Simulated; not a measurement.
In the unnamed program at the LDA level (PAW), WC in the hexagonal phase (P-6m2; W on 1a, C on 1f) relaxes to a = 2.884 Å, c = 2.812 Å. C has 6 nearest neighbours from 2.18 Å (trigonal prismatic). Its formation energy from the elements is -0.25 eV/atom, with no fitted shifts.

Electronic character: metallic (no gap).

The bulk modulus is 421 GPa. The relaxed-ion elastic constants in GPa are C11 = 759, C12 = 256, C13 = 196, C33 = 1020, C44 = 330. The elastic constants imply a Debye temperature near 662 K. The highest mode at Γ lies at 630 cm⁻¹.

Measured, for comparison: ΔH_f (eV/atom) -0.21 [room temperature; 298 K; as given in Amanda Wang, Ryan Kingsbury, Matthew McDermott et al., Scientific Reports (2021), doi:10.1038/s41598-021-94550-5] against -0.25. The calculation is for a static lattice.

The cell was relaxed with LDA under the symmetry of its start; of distortions, only those at the zone centre were tested. No spin polarisation was allowed. As this level gives no gap, shear constants depend on the k-mesh and smearing (Fermi–Dirac, 0.1 eV here). As this level gives no gap, phonon frequencies hold no LO–TO term and depend on the k-mesh and smearing (Fermi–Dirac, 0.1 eV here). The references are the lowest solids computed at this level, not always the standard phases. Spin–orbit coupling is left out wherever it is not named.

Potentials: the earlier of the program's two PAW sets. The files were generated under PBE; for other functionals the program regenerates the frozen cores, and for LDA and PBEsol the local potential too.
